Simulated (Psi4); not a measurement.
# C2H2 (acetylene) at B3LYP/6-31G(d) (spherical functions)

Aim: the vertical ionisation energy of C2H2 (acetylene) at B3LYP/6-31G* (spherical functions), from 2 runs. 

The calculation is run with Psi4 1.11.

1 further run of the same task is left out (it didn't finish).

**Measured values to compare with.**

NIST CCCBDB quotes, for the gas: vertical ionisation energy 11.49 eV.

The results are compared with them further down.

## Step 1: The system as given

C2H2: 4 atoms, total charge 0, spin state singlet. SMILES: `C#C`. Geometry: relaxed at PBE0-D4/def2-TZVP.

Bond lengths: C1–C2 1.197 Å, C1–H3 1.065 Å, C2–H4 1.065 Å. Angles: C1–C2–H4 180.0°, C2–C1–H3 180.0°.

## Step 2: Energy and forces at B3LYP/6-31G(d) (spherical functions)

input.inp reads:

```
memory 1600 mb

molecule system {
  0 1
  C      0.155500    -0.542100     0.200400
  C     -0.155500     0.542100    -0.200400
  H      0.432200    -1.506500     0.556900
  H     -0.432200     1.506500    -0.556900
  symmetry c1
  no_reorient
  no_com
}

set basis 6-31G*
set puream true
set e_convergence 1e-09
set d_convergence 1e-08
set scf_type pk
set dft_radial_points 99
set dft_spherical_points 590

e_tot, wfn = gradient('b3lyp', return_wfn=True)
oeprop(wfn, 'MAYER_INDICES', 'LOWDIN_CHARGES', 'DIPOLE')
```

Command:

```console
$ psi4 -i input.inp -o input.out -n 1
```

input.out, shortened:

```text
[...]
  Running in c1 symmetry.
[...]
  Nuclear repulsion =   24.845404811350292
[...]
  Multiplicity = 1
[...]
  Nalpha       = 7
  Nbeta        = 7
[...]
    Number of basis functions: 32
[...]
   @RKS iter   1:   -77.18065615159870   -3.81795e-01   1.52260e-02 ADIIS/DIIS
[...]
   @RKS iter   8:   -77.32366205295428   -8.52651e-14   4.27935e-10 DIIS
[...]
    Orbital Energies [Eh]
    ---------------------
    Doubly Occupied:
       1A    -10.183448     2A    -10.180993     3A     -0.743861
       4A     -0.565048     5A     -0.492095     6A     -0.283039
       7A     -0.283039
[...]
  @RKS Final Energy:   -77.32366205295428
   => Energetics <=
    Nuclear Repulsion Energy =             24.8454048113502921
    One-Electron Energy =                -152.1633874814388321
    Two-Electron Energy =                  59.3162368626220058
    DFT Exchange-Correlation Energy =      -9.3219162454877615
    Empirical Dispersion Energy =           0.0000000000000000
    VV10 Nonlocal Energy =                  0.0000000000000000
    Total Energy =                        -77.3236620529542904
[...]
  -Total Gradient:
     Atom            X                  Y                   Z
    ------   -----------------  -----------------  -----------------
       1       -0.004293935917     0.014961195510    -0.005530277161
       2        0.004293935918    -0.014961195510     0.005530277161
       3       -0.000331314054     0.001157800455    -0.000428170859
       4        0.000331314053    -0.001157800454     0.000428170859
[...]
 Multipole Moments:
 ------------------------------------------------------------------------------------
     Multipole            Electronic (a.u.)      Nuclear  (a.u.)        Total (a.u.)
 ------------------------------------------------------------------------------------
 L = 1.  Multiply by 2.5417464519 to convert [e a0] to [Debye]
 Dipole X            :         -0.0000000            0.0000000           -0.0000000
 Dipole Y            :          0.0000000            0.0000000            0.0000000
 Dipole Z            :         -0.0000000            0.0000000           -0.0000000
 Magnitude           :                                                    0.0000000
[...]
```

Run time: 4.8 s. Hardware: 1 thread of Intel Xeon Platinum 8559C (Emerald Rapids), shared host; peak memory 0.43 GiB.

## Step 3: The doublet cation: a single-point energy at UB3LYP/6-31G(d) (spherical functions)

job.inp reads:

```
memory 1600 MB

molecule m {
  1 2
  C      0.155500    -0.542100     0.200400
  C     -0.155500     0.542100    -0.200400
  H      0.432200    -1.506500     0.556900
  H     -0.432200     1.506500    -0.556900
  units angstrom
  symmetry c1
}

set {
  basis 6-31G*
  reference uks
  puream true
  e_convergence 1e-09
  d_convergence 1e-08
  scf_type pk
  dft_radial_points 99
  dft_spherical_points 590
  maxiter 100
}

energy("b3lyp")
```

Command:

```console
$ psi4 -i job.inp -o job.out -n 1
```

job.out, shortened:

```text
[...]
  Running in c1 symmetry.
[...]
  Nuclear repulsion =   24.845404811350292
[...]
  Multiplicity = 2
[...]
  Nalpha       = 7
  Nbeta        = 6
[...]
    Number of basis functions: 32
[...]
   @UKS iter   1:   -76.89155839157330   -9.26971e-02   6.27750e-03 ADIIS/DIIS
[...]
   @UKS iter   8:   -76.91417139065624   -2.13163e-12   6.87263e-09 DIIS
[...]
   @S^2 Observed:                7.515123686E-01
[...]
    Orbital Energies [Eh]
    ---------------------
    Alpha Occupied:
       1A    -10.585744     2A    -10.583238     3A     -1.152258
       4A     -0.899490     5A     -0.836309     6A     -0.687839
       7A     -0.649603
    Alpha Virtual:
       8A     -0.313684     9A     -0.284011    10A     -0.163187
      11A     -0.113573    12A      0.136173    13A      0.159509
      14A      0.195359    15A      0.217014    16A      0.322543
      17A      0.342208    18A      0.476906    19A      0.540034
      20A      0.728392    21A      0.863122    22A      1.103622
      23A      1.136896    24A      1.148488    25A      1.148528
[...]
  @UKS Final Energy:   -76.91417139065624
   => Energetics <=
    Nuclear Repulsion Energy =             24.8454048113502921
    One-Electron Energy =                -146.9787914959920272
    Two-Electron Energy =                  54.2853065870579172
    DFT Exchange-Correlation Energy =      -9.0660912930724216
    Empirical Dispersion Energy =           0.0000000000000000
    VV10 Nonlocal Energy =                  0.0000000000000000
    Total Energy =                        -76.9141713906562359
[...]
 Multipole Moments:
 ------------------------------------------------------------------------------------
     Multipole            Electronic (a.u.)      Nuclear  (a.u.)        Total (a.u.)
 ------------------------------------------------------------------------------------
 L = 1.  Multiply by 2.5417464519 to convert [e a0] to [Debye]
 Dipole X            :         -0.0000000            0.0000000           -0.0000000
 Dipole Y            :         -0.0000000            0.0000000           -0.0000000
 Dipole Z            :          0.0000000            0.0000000            0.0000000
 Magnitude           :                                                    0.0000000
[...]
```

Wall time 6.3 s (1 thread of Intel Xeon Platinum 8559C (Emerald Rapids), shared host); peak memory 0.42 GiB.

## Step 4: What came out

At B3LYP/6-31G* (spherical functions):

```
                                          quantity         value
                        singlet C2H2: total energy  -77.32366 Eh
                       singlet C2H2: dipole moment        0.00 D
                         singlet C2H2: HOMO energy      -7.70 eV
                         singlet C2H2: LUMO energy       1.49 eV
                       singlet C2H2: HOMO–LUMO gap       9.19 eV
            singlet C2H2: largest force on an atom    0.849 eV/Å
                      doublet cation: total energy  -76.91417 Eh
doublet cation: HOMO energy (highest over α and β)     -17.33 eV
 doublet cation: LUMO energy (lowest over α and β)     -14.56 eV
                              doublet cation: ⟨S²⟩         0.752
vertical ionisation energy (to the doublet cation)     11.143 eV
```

In words: Removing an electron at fixed nuclei costs 11.14 eV (257 kcal/mol). The largest force (singlet C2H2) is 0.85 eV/Å: the shape isn't a stationary point for this species at this level. −ε(HOMO) before ionisation, 7.70 eV, is 3.44 eV below this ionisation energy. The measured vertical value is 11.49 eV (NIST CCCBDB): this level is 0.35 eV (3 %) too low.
